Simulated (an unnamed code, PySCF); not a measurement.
Enthalpy of formation at 298 K by atomisation: 6 cases among organics with oxygen, in kcal/mol. Geometries: B3LYP-D3(BJ)/def2-TZVP minima from the unnamed code, one conformer each, not searched for the lowest. Correlated levels leave the core frozen unless marked. Open shells are spin-unrestricted. No spin-orbit coupling. Non-relativistic. Rows marked 298 K are enthalpies with B3LYP-D3(BJ) harmonic zero-point and thermal terms from PySCF. Enthalpies of formation rest on the atoms' values in the G2/97 table (older ones for B and Si), with no core term in the frozen-core levels. Measured values: Active Thermochemical Tables 1.112 (ions: stationary electron), as tabulated in the package chemicals; CRC Handbook, as tabulated in the package chemicals; G2/97 table in ASE (Curtiss et al.); they hold spin-orbit effects, and any other conformers, which all levels lack, and core correlation, which the frozen-core levels lack. Basis-set limits of correlation are two-point, X^-3; Hartree-Fock from the larger set.

The cases are all of a share (6 cases) of this class's members that had been run, up to Cl and in the lowest spin state found, with a value in the tables named; none was left out for the size of its error. G2/97, CRC and CCCBDB values are older and unchecked. Left out: elements, atoms, ions and triplets as subjects, saddle points, species that the lists mark as multireference, runs with a caution of the program, species without sound frequencies from PySCF, values on which two tables part by over 2 kcal/mol and one that later work revised. The levels beside PBE were drawn at random too.

```csv
species,measured
OCO,-93.8 (ATcT 1.112)
CCC(=O)O,-108.9 (CRC Handbook)
CCC=O,-44.4 (CRC Handbook)
COC=O [methyl formate],-85.5 (ATcT 1.112)
CC(=O)O,-103.4 (G2/97 table)
CC(C)C=O,-51.6 (CRC Handbook)
```

Task: How does PBE/def2-TZVPD (unnamed code) fare on this set: sign, size and spread of its errors?

Result: PBE lies above in 0 of 6 cases and within 1 kcal/mol in 0; its mean signed error is -21.55, the median -22.60, the mean absolute error 21.55, and the range -26.3 to -12.7 kcal/mol.
```json
[
 {"species": "OCO", "error of PBE/def2-TZVPD (unnamed code)": "-12.7"},
 {"species": "CCC(=O)O", "error of PBE/def2-TZVPD (unnamed code)": "-26.3"},
 {"species": "CCC=O", "error of PBE/def2-TZVPD (unnamed code)": "-20.4"},
 {"species": "COC=O [methyl formate]", "error of PBE/def2-TZVPD (unnamed code)": "-24.7"},
 {"species": "CC(=O)O", "error of PBE/def2-TZVPD (unnamed code)": "-23.4"},
 {"species": "CC(C)C=O", "error of PBE/def2-TZVPD (unnamed code)": "-21.8"}
]
```
